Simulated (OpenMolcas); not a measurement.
# AlNH3 (SMILES [NH2][AlH]): a chain of runs, part 4 of 4

OpenMolcas 26.06.

## Step 6: An energy scan at MC-PDFT[tPBE](3,3)/ANO-R1 (sfX2C) (run 5)

step5.inp

```
* AlH3N MC-PDFT
>>> COPY $CurrDir/step2.RasOrb $Project.RasOrb
>>> ForEach K in (1, 2, 3, 4, 5, 6, 7, 8, 9)
&GATEWAY
Coord=$CurrDir/point$K.xyz
Basis=ANO-R1
Group=NoSym
&SEWARD
&RASSCF
FileOrb=$Project.RasOrb
Spin=2
Nactel=3 0 0
Inactive=10
Ras2=3
OrbListing=Nothing
OrbAppear=Compact
&MCPDFT
KSDFT=T:PBE
>>> EndDo
```

On the command line:

```sh
$ export MOLCAS_MEM=1860
$ pymolcas step5.inp > step5.log
```

Log:

```text
--- Start Module: gateway ---

                                              &GATEWAY

                       available to each process: 1.9 GB of memory, 1 thread

++    Symmetry information:
      ---------------------

                    Character Table for C1

                             E
                    a        1  x, y, xy, Rz, z, xz, Ry, yz, Rx, I
--

++    Basis set information:
      ----------------------

      Basis set label: N.ANO-R...3S2P1D.

      Electronic valence basis set:
      ------------------
      Associated Effective Charge   7.000000 au
      Associated Actual Charge      7.000000 au
      Nuclear Model: Finite nucleus - Gaussian distribution
        Gaussian exponent, Xi/bohr**(-2):  6.28656E+08

      Shell  nPrim  nBasis  Cartesian Spherical Contaminant
         s      13       3        X
         p       8       2        X
         d       4       1                 X

      Basis set label: AL.ANO-R...4S3P1D.

      Electronic valence basis set:
      ------------------
      Associated Effective Charge  13.000000 au
      Associated Actual Charge     13.000000 au
      Nuclear Model: Finite nucleus - Gaussian distribution
        Gaussian exponent, Xi/bohr**(-2):  4.43360E+08

      Shell  nPrim  nBasis  Cartesian Spherical Contaminant
         s      16       4        X
         p      11       3        X
         d       7       1                 X

      Basis set label: H.ANO-R...2S1P.

      Electronic valence basis set:
      ------------------
      Associated Effective Charge   1.000000 au
      Associated Actual Charge      1.000000 au
      Nuclear Model: Finite nucleus - Gaussian distribution
        Gaussian exponent, Xi/bohr**(-2):  2.12482E+09

      Shell  nPrim  nBasis  Cartesian Spherical Contaminant
         s       7       2        X
         p       4       1        X
--

++    Molecular structure info:
      -------------------------

                    ************************************************
                    **** Cartesian Coordinates / bohr, angstrom ****
                    ************************************************

     Center  Label                x              y              z                     x              y              z
        1      N1              -0.039968      -0.965888       0.320617             -0.021150      -0.511126       0.169663
        2      AL2              1.580945       1.575843       0.228279              0.836600       0.833900       0.120800
        3      H3               0.460999      -2.561762       1.228441              0.243950      -1.355626       0.650063
        4      H4              -1.728816      -1.196435      -0.534484             -0.914850      -0.633126      -0.282837
        5      H5               0.362449       3.857687      -1.351910              0.191800       2.041400      -0.715400

                    ***************************************
                    *    InterNuclear Distances / bohr    *
                    ***************************************

               1 N1            2 AL2           3 H3            4 H4            5 H5
    1 N1       0.000000
    2 AL2      3.016004        0.000000
    3 H3       1.903136        4.401633        0.000000
    4 H4       1.906976        4.384273        3.125270        0.000000
    5 H5       5.121148        3.031261        6.919339        5.530436        0.000000

                    *******************************************
                    *    InterNuclear Distances / angstrom    *
                    *******************************************

               1 N1            2 AL2           3 H3            4 H4            5 H5
    1 N1       0.000000
    2 AL2      1.596000        0.000000
    3 H3       1.007096        2.329244        0.000000
    4 H4       1.009128        2.320057        1.653822        0.000000
    5 H5       2.709995        1.604074        3.661556        2.926581        0.000000

                    **************************************
                    *    Valence Bond Angles / degree    *
                    **************************************
                          Atom centers                 Phi
                      3 H3       1 N1       4 H4       110.22
--

            Nuclear Potential Energy             49.74067971 au

--- Stop Module: gateway /rc=_RC_ALL_IS_WELL_ ---

--- Start Module: seward ---

                                              &SEWARD

                       available to each process: 1.9 GB of memory, 1 thread

               SEWARD will generate:
                  Multipole Moment integrals up to order  2
                  Kinetic Energy integrals
                  Nuclear Attraction integrals (finite nuclei - Gaussian type)
                  One-Electron Hamiltonian integrals
                  Velocity integrals
                  Relativistic X2C integrals
                  Orbital angular momentum around (  0.9358   0.6611   0.2269 )
                  Velocity quadrupole around (  0.9358   0.6611   0.2269 )
                  Atomic mean-field integrals
                  Two-Electron Repulsion integrals

                   Integrals are discarded if absolute value <: 1.00E-14
                   Integral cutoff threshold is set to       <: 1.00E-16

            Nuclear Potential Energy             49.74067971 au

      Basis set specifications :
      Symmetry species         a
      Basis functions           47

--- Stop Module: seward /rc=_RC_ALL_IS_WELL_ ---
--- Module seward spent 3 seconds ---

--- Start Module: rasscf ---

                                              &RASSCF

[... 95 lines left out ...]
      Convergence after 12 iterations
[... 12 lines left out ...]
      conf/sym  111     Coeff  Weight
[... 14 lines left out ...]
      RASSCF energy for state  1                   -298.56674133
[... 42 lines left out ...]
      Dipole Moment (debye):
[... 123 lines left out ...]
      Wave function energy weight                0.00
[... 230 lines left out ...]
      Nuclear repulsion energy =   46.22799493
[... 88 lines left out ...]
      printout of CI-coefficients larger than  0.05 for root  1
[... 9 lines left out ...]
      *                                                    Final results                                                     *
[... 19 lines left out ...]
::    RASSCF root number  1 Total energy:   -298.58705328
[... 97 lines left out ...]
      Spin density orbitals for root   1 are written to the SPDORB.1 file
[... 117 lines left out ...]
      Total MCPDFT energy for state   1                                  -299.21863346
[... 246 lines left out ...]
      Convergence after 12 iterations
[... 12 lines left out ...]
      conf/sym  111     Coeff  Weight
[... 14 lines left out ...]
      RASSCF energy for state  1                   -298.57706439
[... 42 lines left out ...]
      Dipole Moment (debye):
[... 121 lines left out ...]
      Wave function energy weight                0.00
[... 230 lines left out ...]
      Nuclear repulsion energy =   39.81645819
[... 88 lines left out ...]
      printout of CI-coefficients larger than  0.05 for root  1
[... 9 lines left out ...]
      *                                                    Final results                                                     *
[... 19 lines left out ...]
::    RASSCF root number  1 Total energy:   -298.54123681
[... 95 lines left out ...]
      Spin density orbitals for root   1 are written to the SPDORB.1 file
[... 117 lines left out ...]
      Total MCPDFT energy for state   1                                  -299.17427660
[... 246 lines left out ...]
      Convergence after 17 iterations
[... 12 lines left out ...]
      conf/sym  111     Coeff  Weight
[... 16 lines left out ...]
      RASSCF energy for state  1                   -298.48883936
[... 42 lines left out ...]
      Dipole Moment (debye):
[... 121 lines left out ...]
      Wave function energy weight                0.00
[... 230 lines left out ...]
      Nuclear repulsion energy =   32.82380299
[... 88 lines left out ...]
      printout of CI-coefficients larger than  0.05 for root  1
[... 9 lines left out ...]
      *                                                    Final results                                                     *
[... 19 lines left out ...]
::    RASSCF root number  1 Total energy:   -298.49468393
[... 97 lines left out ...]
      Spin density orbitals for root   1 are written to the SPDORB.1 file
[... 117 lines left out ...]
      Total MCPDFT energy for state   1                                  -299.10290890
[... 246 lines left out ...]
      Convergence after 13 iterations
[... 12 lines left out ...]
      conf/sym  111     Coeff  Weight
[... 14 lines left out ...]
      RASSCF energy for state  1                   -298.49578990
[... 42 lines left out ...]
      Dipole Moment (debye):
[... 123 lines left out ...]
      Wave function energy weight                0.00
[... 230 lines left out ...]
      Nuclear repulsion energy =   26.97670949
[... 88 lines left out ...]
      printout of CI-coefficients larger than  0.05 for root  1
[... 9 lines left out ...]
      *                                                    Final results                                                     *
[... 19 lines left out ...]
::    RASSCF root number  1 Total energy:   -298.49586343
[... 97 lines left out ...]
      Spin density orbitals for root   1 are written to the SPDORB.1 file
[... 117 lines left out ...]
      Total MCPDFT energy for state   1                                  -299.10063985
[... 246 lines left out ...]
      Convergence after 11 iterations
[... 12 lines left out ...]
      conf/sym  111     Coeff  Weight
[... 14 lines left out ...]
      RASSCF energy for state  1                   -298.49543296
[... 42 lines left out ...]
      Dipole Moment (debye):
[... 23 lines left out ...]
      Total electronic spin=    1.000000
--

      LoProp population analysis for root number:  1
      -----------------------------------------------

++    LoProp analysis:
      ----------------

++    Static properties:
      ------------------

      LoProp Charges per center

                   N1       AL2      H3       H4       H5
      Nuclear      7.0000  13.0000   1.0000   1.0000   1.0000
      Electronic  -7.6845 -12.7815  -0.6553  -0.6585  -1.2202

      Total       -0.6845   0.2185   0.3447   0.3415  -0.2202
--

      Natural Bond Order analysis for root number:  1

++    Natural Bond Order analysis
      ---------------------------
      Based on LoProp computed density
      -------------------------------------------------------------------------------------
      Atom A       Atom B       Bond Order
        AL2          H5             0.835
      -------------------------------------------------------------------------------------
      NBO located      1.671 electrons involved in    1 bonds.
      NBO located      0.998 non-bonded electrons on atom N1
      NBO located      0.995 non-bonded electrons on atom AL2
      NBO located      0.999 non-bonded electrons on atom AL2
      NBO located      1.000 non-bonded electrons on atom AL2
      NBO located      1.000 non-bonded electrons on atom AL2
      NBO located      0.999 non-bonded electrons on atom AL2
      The remaining    4.760 electrons are to be considered as diffuse
--

--

      Average orbitals are written to the RASORB file
      Natural orbitals for root   1 are written to the RASORB.1 file
      Spin density orbitals for root   1 are written to the SPDORB.1 file

--- Stop Module: rasscf /rc=_RC_ALL_IS_WELL_ ---
--- Module rasscf spent 1 second ---

--- Start Module: mcpdft ---

                                              &MCPDFT

                       available to each process: 1.9 GB of memory, 1 thread

 ###############################################################################
 ###    WARNING: Deprecation warning: KSDF should be replaced                ###
 ###    with FUNC keyword                                                    ###
 ###############################################################################

++    Wave function specifications:
      -----------------------------

      Number of closed shell electrons          20
      Number of electrons in active shells       3
      Max number of holes in RAS1 space          0
      Max nr of electrons in RAS3 space          0
      Number of inactive orbitals               10
      Number of active orbitals                  3
      Number of secondary orbitals              34
      Spin quantum number                      0.5
      State symmetry                             1
      Number of CSFs                             8
      Number of RASSCF root(s) available         1
--

++    Orbital specifications:
      -----------------------

      Symmetry species                           1
                                                 a
      Frozen orbitals                            0
      Inactive orbitals                         10
      Active orbitals                            3
      RAS1 orbitals                              0
      RAS2 orbitals                              3
      RAS3 orbitals                              0
      Secondary orbitals                        34
      Deleted orbitals                           0
      Number of basis functions                 47
--

++    MCPDFT specifications:
      ----------------------

      Cholesky decomposition                     Off
      Type of calculation                        MC-PDFT
      On-Top Functional                          T:PBE
      Exchange scaling factor                    1.00
      Correlation scaling factor                 1.00
      Wave function energy weight                0.00
--

      Numerical integration parameters
      --------------------------------
      Radial quadrature type:                         MHL
      Size of radial grid:                            75
      Lebedev angular grid:                           29
      Angular grid pruned with the crowding factor:  3.00E+00
                                 and fading factor:  6.00E+00
      Screening threshold for integral computation:   1.00E-11
      Radial quadrature accuracy:                     1.00E-25
      Maximum batch size:                             128
      AO values are stored on disk

++    DFT functional specifications:
      ------------------------------
      Using Libxc version: 6.2.2
      Please cite the following reference:
      S. Lehtola, C. Steigemann, M. J.T. Oliveira, and M. A.L. Marques.,  SoftwareX 7, 1–5 (2018) doi:10.1016/j.softx.2017.11.002

      * Perdew, Burke & Ernzerhof
        - J. P. Perdew, K. Burke, and M. Ernzerhof.,  Phys. Rev. Lett. 77, 3865 (1996) doi:10.1103/PhysRevLett.77.3865
        - J. P. Perdew, K. Burke, and M. Ernzerhof.,  Phys. Rev. Lett. 78, 1396 (1997) doi:10.1103/PhysRevLett.78.1396
      * Perdew, Burke & Ernzerhof
        - J. P. Perdew, K. Burke, and M. Ernzerhof.,  Phys. Rev. Lett. 77, 3865 (1996) doi:10.1103/PhysRevLett.77.3865
        - J. P. Perdew, K. Burke, and M. Ernzerhof.,  Phys. Rev. Lett. 78, 1396 (1997) doi:10.1103/PhysRevLett.78.1396
--
   File JOBOLD not found -- use JOBIPH.
      The MO-coefficients are taken from the file:
      JOBIPH
 Reference MC-SCF energies taken from JOBIPH

++    MC-PDFT RESULTS, STATE 0001
      ---------------------------

      MCSCF reference energy                                             -298.49543296

      Integrated total density:                                                 23.000
      Integrated alpha density before functional transformation:                12.000
      Integrated  beta density before functional transformation:                11.000
      Integrated alpha density  after functional transformation:                12.400
      Integrated  beta density  after functional transformation:                10.600
      Integrated alpha tau     before functional transformation:                 0.000
      Integrated  beta tau     before functional transformation:                 0.000
      Integrated alpha tau      after functional transformation:                 0.000
      Integrated  beta tau      after functional transformation:                 0.000
      NOTE:
      Densities after transformation are intermediate quantities
      and should not be interpreted as real spin densities

      Exchange energy scaling factor                                          1.000000
      Correlation energy scaling factor                                       1.000000

      Integrated alpha exchange energy                                      -13.240807
      Integrated beta  exchange energy                                      -12.450870
      Integrated  correlation   energy                                       -0.747666

      Nuclear Repulsion energy                                             24.07218274
      CASSCF contribution energy                                         -272.66047016
      On-top energy                                                       -26.43934265

      Total MCPDFT energy for state   1                                  -299.09981281
--

::    MCPDFT root number  1 Total energy:   -299.09981281

--- Stop Module: mcpdft /rc=_RC_ALL_IS_WELL_ ---

>>> END FOREACH

.##################.
.# Happy landing! #.
.##################.

    Timing: Wall=57.84 User=50.32 System=7.37
```

It took 59 s on 1 thread of Intel Xeon Platinum 8259CL at 2.50GHz (Skylake/Cascade Lake), shared host; peak memory 0.39 GiB.

The scan, from its lowest point:

```csv
Al2–N1 (Å),energy (kJ/mol)
1.596,52.6
1.774,0.0
1.951,24.9
2.217,116.5
2.572,253.3
3.015,303.8
3.547,307.0
4.257,309.8
5.321,312.0
```

## Step 7: Summary of results

What follows sums up all 4 parts.

```
                                                   quantity          value
                           run 1, ROHF/ANO-R0: total energy  -298.24402 Eh
                          run 1, ROHF/ANO-R0: dipole moment         3.47 D
                    run 2, CASSCF(3,3)/ANO-R1: total energy  -298.58705 Eh
  run 2, CASSCF(3,3)/ANO-R1: dipole moment (CASSCF density)         1.08 D
       run 3, CASPT2(3,3)/ANO-R1: lowest energy of the scan  -298.79683 Eh
    run 4, SC-NEVPT2(3,3)/ANO-R1: lowest energy of the scan  -298.79637 Eh
run 5, MC-PDFT[tPBE](3,3)/ANO-R1: lowest energy of the scan  -299.21863 Eh
```

What this shows: Mulliken charges (run 2, CASSCF(3,3)/ANO-R1) run from -0.84 on N1 to +0.73 on Al2; they depend strongly on the basis.
